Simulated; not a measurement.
Ge:
```
CELL_PARAMETERS angstrom
      0.00000     2.83774     2.83774
      2.83774     0.00000     2.83774
      2.83774     2.83774     0.00000
ATOMIC_POSITIONS crystal
  Ge 0.00000 0.00000 0.00000
  Ge 0.25000 0.25000 0.25000
```

Relaxed with PBEsol. PBEsol in a plane-wave PAW code gives no gap.

**Question.** What gap does HSE06 give on the same cell (PAW)?

**Answer.** 0.77 eV. The hybrid was solved on a coarser mesh and at special points; the gap given is the minimum over both. On such a mesh it can open a false gap in a semimetal.

```tsv
k	v1 PBEsol	c1 PBEsol	v1 HSE06	c1 HSE06
Γ	0.00	0.00	0.00	0.77
X	-3.05	0.67	?	?
L	-1.39	0.09	-1.51	0.77
W	-3.89	4.24	?	?
K	-2.62	1.08	?	?
```

**Question.** Top valence (v1) and lowest conduction level (c1) in eV from each method's valence maximum (which need not be a listed point): supply the withheld HSE06 values.

**Answer.** 
- W, v1 HSE06: -4.19
- W, c1 HSE06: 5.17
- K, v1 HSE06: -2.84
- K, c1 HSE06: 1.72
- X, v1 HSE06: -3.32
- X, c1 HSE06: 1.27

Cost on shared cores: the PBEsol run (SCF on a 12×12×12 mesh, then bands and DOS) around 9 core-seconds (rough), the HSE06 run (SCF on 6×6×6, then a few points) very roughly 60 core-seconds; the tasks are unlike.

Space group Fd-3m (diamond). The cell was relaxed with PBEsol under the symmetry of its start. The measured gap is 0.79 eV (static lattice; measured zero-point renormalisation of 52 meV added back; as given in Anna Miglio, Véronique Brousseau-Couture, Emile Godbout et al., npj Computational Materials (2020), arXiv:2011.12765), which this level misses. Scalar-relativistic: spin–orbit coupling is off unless named, which matters more the heavier the elements.

Potentials: the earlier of the program's two PAW sets. The files were generated under PBE; for other functionals the program regenerates the frozen cores, and for LDA and PBEsol the local potential too.
